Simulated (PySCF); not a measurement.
# HC≡CCF(CH3)2 (C₅H₇F): NMR shifts and spin-spin couplings

Aim: predict the NMR shifts and spin-spin couplings of HC≡CCF(CH3)2 (C₅H₇F) (`C#CC(C)(C)F`).

Computed with PySCF 2.14.0, with density-fitted response routines of our own, on a single molecule in the gas phase. Atoms are numbered from 0 throughout.

## Step 1: The starting structure

13 atoms, charge 0, multiplicity 1; geometry from: GFN2-xTB.

Bonds of the start (Å): C0–C1 1.20, C1–C2 1.46, C2–C3 1.53, C2–C4 1.53, C2–F5 1.40, C0–H6 1.05, C3–H7 1.09, C3–H8 1.09, C3–H9 1.09, C4–H10 1.09, C4–H11 1.09, C4–H12 1.09.

## Step 2: Nuclear shieldings: PBE0/pcSseg-1

Job settings and geometry (Å):

```
{"job": {"kind": "nmr", "xc": "PBE0", "basis": "pcSseg-1"}, "charge": 0, "multiplicity": 1}
C      1.977010    -1.476081     0.442667
C      1.059919    -0.802416     0.073309
C     -0.049580     0.010680    -0.408765
C     -1.379305    -0.541614     0.100608
C      0.157132     1.476347    -0.032146
F     -0.069025    -0.066364    -1.807072
H      2.777291    -2.063387     0.782731
H     -1.398132    -0.516427     1.186768
H     -1.505248    -1.569143    -0.233616
H     -2.198437     0.057642    -0.290500
H      1.090496     1.838470    -0.457510
H     -0.663076     2.074341    -0.423082
H      0.196565     1.578438     1.048880
```

Level: GIAO PBE0/pcSseg-1 NMR shielding, non-relativistic, gas phase.

**Question.** This job is followed by: B3LYP/pcJ-1 indirect spin-spin coupling, non-relativistic, gas phase. What will the session give for the following? 13C shifts against TMS (PBE0/pcSseg-1, means over atoms taken as alike); 1H shifts against TMS (PBE0/pcSseg-1, means over atoms taken as alike); 19F shifts against CFCl3 (PBE0/pcSseg-1); largest coupling of the table (B3LYP/pcJ-1).

As calculated:

| quantity | value |
| --- | --- |
| 13C shifts against TMS (PBE0/pcSseg-1, means over atoms taken as alike) | 89.4, 87.8, 81.9, 31.7 ppm |
| 1H shifts against TMS (PBE0/pcSseg-1, means over atoms taken as alike) | 2.10, 1.64 ppm |
| 19F shifts against CFCl3 (PBE0/pcSseg-1) | -166.2 ppm |
| measured, and computed on the same scale | F5 δ -129.3, -166.2 ppm |
| largest coupling of the table (B3LYP/pcJ-1) | 1J(C,H) C0–H6, 264.5 Hz |

What this shows: At PBE0/pcSseg-1: The widest tensor belongs to C1: span 315 ppm, with a paramagnetic part of -168 ppm. The one measured 19F shift is missed by -36.9 ppm (computed less measured, unscaled). Vibration, temperature and solvent are missing from the calculation, and it holds one conformer, so part of the miss against the measured shifts is not the functional's. Of the pairs tabulated at B3LYP/pcJ-1, C0–H6 couples most strongly (264.5 Hz; Fermi contact 265.3 Hz).

**Sources of the measured values.**

From G. Saielli, R. Bini, A. Bagno, Computational 19F NMR. 2. Organic compounds, RSC Adv. 2014, ESI (exp. from Berger-Braun-Kalinowski 1994 and Everett 1995): 19F shift of F5 against CFCl3 (phase not stated) -129.3 ppm.

Wall time of the runs with 13 atoms in the input: PBE0/pcSseg-1 NMR shielding, 14 s; B3LYP/pcJ-1 indirect spin-spin coupling, 40 s. They ran on one thread (processor not recorded). The times give a sense of scale, and aren't a controlled comparison.
